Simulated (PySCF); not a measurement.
FLi, triplet, at the geometry of the source list (a higher spin typed on purpose: for a closed-shell molecule this is an excited state); CAMB3LYP/def2-SVP (PySCF).

PySCF was given this input:
```python
from pyscf import gto, scf, dft

mol = gto.M(
    atom='''
Li   -0.406400   -0.335100   -0.549000
F     0.406400    0.335100    0.549000
''',
    basis='def2-svp',
    charge=0,
    spin=2,
    verbose=4,
)

mf = dft.UKS(mol)
mf.xc = 'camb3lyp'
mf.kernel()
mf.analyze()
```

It wrote (shortened):

```
PySCF version 2.14.0

[INPUT] verbose = 4
[INPUT] num. atoms = 2
[INPUT] num. electrons = 12
[INPUT] charge = 0
[INPUT] spin (= nelec alpha-beta = 2S) = 2
[INPUT] symmetry False subgroup None
[INPUT] Mole.unit = angstrom
[INPUT] Symbol           X                Y                Z      unit          X                Y                Z       unit  Magmom
[INPUT]  1 Li    -0.406400000000  -0.335100000000  -0.549000000000 AA   -0.767984697023  -0.633247224342  -1.037459642386 Bohr   0.0
[INPUT]  2 F      0.406400000000   0.335100000000   0.549000000000 AA    0.767984697023   0.633247224342   1.037459642386 Bohr   0.0

nuclear repulsion = 9.38967138630703
number of shells = 11
number of NR pGTOs = 40
number of NR cGTOs = 23
basis = def2-svp
ecp = {}

******** <class 'pyscf.dft.uks.UKS'> ********
method = UKS
initial guess = minao
damping factor = 0
level_shift factor = 0
DIIS = <class 'pyscf.scf.diis.CDIIS'>
diis_start_cycle = 1
diis_space = 8
diis_damp = 0
SCF conv_tol = 1e-09
SCF conv_tol_grad = None
SCF max_cycles = 50
direct_scf = True
direct_scf_tol = 1e-13
number electrons alpha = 7  beta = 5
XC library pyscf.dft.libxc version 7.1.2
    S. Lehtola, C. Steigemann, M. J. T. Oliveira, and M. A. L. Marques,  SoftwareX 7, 1–5 (2018)
XC functionals = camb3lyp
    T. Yanai, D. P. Tew, and N. C. Handy,  Chem. Phys. Lett. 393, 51 (2004)
radial grids:
    Treutler-Ahlrichs [JCP 102, 346 (1995); DOI:10.1063/1.469408] (M4) radial grids

becke partition: Becke, JCP 88, 2547 (1988); DOI:10.1063/1.454033
pruning grids: <function nwchem_prune>
grids dens level: 3
symmetrized grids: False
atomic radii adjust function: <function treutler_atomic_radii_adjust>
small_rho_cutoff = 0
Set gradient conv threshold to 3.16228e-05
tot grids = 27984
init E= -107.024002855966

cycle= 1 E= -107.052414038605  delta_E= -0.0284  |g|= 0.0883  |ddm|= 0.883

cycle= 2 E= -107.056272789154  delta_E= -0.00386  |g|= 0.0284  |ddm|= 0.16

cycle= 3 E= -107.056598219725  delta_E= -0.000325  |g|= 0.0167  |ddm|= 0.0586

cycle= 4 E= -107.056715276478  delta_E= -0.000117  |g|= 0.00156  |ddm|= 0.024

cycle= 5 E= -107.056723263495  delta_E= -7.99e-06  |g|= 0.000276  |ddm|= 0.0149

cycle= 6 E= -107.056723652187  delta_E= -3.89e-07  |g|= 6.85e-05  |ddm|= 0.00306

cycle= 7 E= -107.056723672799  delta_E= -2.06e-08  |g|= 1.52e-05  |ddm|= 0.000634

cycle= 8 E= -107.056723673742  delta_E= -9.42e-10  |g|= 7.03e-06  |ddm|= 9.44e-05

Extra cycle  E= -107.056723673976  delta_E= -2.34e-10  |g|= 6.61e-06  |ddm|= 2.17e-05
converged SCF energy = -107.056723673976  <S^2> = 2.0010891  2S+1 = 3.000726
**** SCF Summaries ****
Total Energy =                        -107.056723673975767
Nuclear Repulsion Energy =               9.389671386307034
One-electron Energy =                 -166.310582689799219
Two-electron Energy =                   49.864187629516422
Two-electron Coulomb Energy =           62.065364209056398
DFT Exchange-Correlation Energy =      -12.201176579539972
**** MO energy ****
                             alpha | beta                alpha | beta
MO #1   energy= -24.9849980580617  | -24.9528880275488  occ= 1 | 1
MO #2   energy= -2.09556573332023  | -2.08774890334285  occ= 1 | 1
MO #3   energy= -1.41277604328557  | -1.32052456692358  occ= 1 | 1
MO #4   energy= -0.7566748246004   | -0.648826175866399 occ= 1 | 1
MO #5   energy= -0.682232328793524 | -0.633990619449901 occ= 1 | 1
MO #6   energy= -0.667413406865618 | -0.320309499693087 occ= 1 | 0
MO #7   energy= -0.151051525173534 | -0.0282867942475558 occ= 1 | 0
MO #8   energy= 0.0418340642385155 | 0.0642291744428003 occ= 0 | 0
MO #9   energy= 0.0477204871004146 | 0.0680741539087438 occ= 0 | 0
MO #10  energy= 0.0495408397376087 | 0.0694557849116808 occ= 0 | 0
MO #11  energy= 0.113201977367365  | 0.125009630805149  occ= 0 | 0
MO #12  energy= 0.550635326286133  | 0.54827415524951   occ= 0 | 0
MO #13  energy= 0.554162008607131  | 0.55012464041758   occ= 0 | 0
MO #14  energy= 0.658621916488487  | 0.665818874092575  occ= 0 | 0
MO #15  energy= 1.05974446695143   | 1.13257055414243   occ= 0 | 0

To work with the spin densities directly, `use mulliken_meta_spin()` only printing them here.

 ** Mulliken spin pop alpha/beta on meta-lowdin orthogonal AOs **
 ** Mulliken Spin Density (per AO)  **
spin_pop of  0 Li 1s        0.00037
spin_pop of  0 Li 2s        0.93634
spin_pop of  0 Li 3s        0.00273
spin_pop of  0 Li 2px       0.00845
spin_pop of  0 Li 2py       0.00524
spin_pop of  0 Li 2pz       0.01446
spin_pop of  0 Li 3px       0.00105
spin_pop of  0 Li 3py       0.00055
spin_pop of  0 Li 3pz       0.00155
spin_pop of  1 F 1s       -0.00000
spin_pop of  1 F 2s        0.02109
spin_pop of  1 F 3s        0.00620
spin_pop of  1 F 2px       0.67462
spin_pop of  1 F 2py       0.22065
spin_pop of  1 F 2pz       0.10377
spin_pop of  1 F 3px       0.00134
spin_pop of  1 F 3py       0.00070
spin_pop of  1 F 3pz       0.00066
spin_pop of  1 F 3dxy      0.00005
spin_pop of  1 F 3dyz      0.00007
spin_pop of  1 F 3dz^2     0.00002
spin_pop of  1 F 3dxz      0.00001
spin_pop of  1 F 3dx2-y2    0.00008
 ** Mulliken Spin Density (per atom)  **
spin density of  0 Li =      0.97074
spin density of  1 F =      1.02926
 ** Mulliken pop alpha/beta on meta-lowdin orthogonal AOs **
 ** Mulliken pop       alpha | beta **
pop of  0 Li 1s        0.99993 | 0.99957
pop of  0 Li 2s        0.96031 | 0.02397
pop of  0 Li 3s        0.00289 | 0.00016
pop of  0 Li 2px       0.00864 | 0.00019
pop of  0 Li 2py       0.00675 | 0.00151
pop of  0 Li 2pz       0.01556 | 0.00109
pop of  0 Li 3px       0.00167 | 0.00062
pop of  0 Li 3py       0.00138 | 0.00083
pop of  0 Li 3pz       0.00291 | 0.00136
pop of  1 F 1s        0.99998 | 0.99999
pop of  1 F 2s        0.99791 | 0.97682
pop of  1 F 3s        0.00671 | 0.00051
pop of  1 F 2px       0.99735 | 0.32273
pop of  1 F 2py       0.99720 | 0.77656
pop of  1 F 2pz       0.99732 | 0.89355
pop of  1 F 3px       0.00137 | 0.00003
pop of  1 F 3py       0.00076 | 0.00007
pop of  1 F 3pz       0.00075 | 0.00008
pop of  1 F 3dxy      0.00014 | 0.00009
pop of  1 F 3dyz      0.00014 | 0.00007
pop of  1 F 3dz^2     0.00010 | 0.00008
pop of  1 F 3dxz      0.00014 | 0.00012
pop of  1 F 3dx2-y2    0.00009 | 0.00001
In total             7.00000 | 5.00000
 ** Mulliken atomic charges   ( Nelec_alpha | Nelec_beta ) **
charge of  0Li =     -0.02933  (     2.00003      1.02929 )
charge of  1F =      0.02933  (     4.99997      3.97071 )
Dipole moment(X, Y, Z, Debye):  1.43113,  1.17975,  1.93292
```
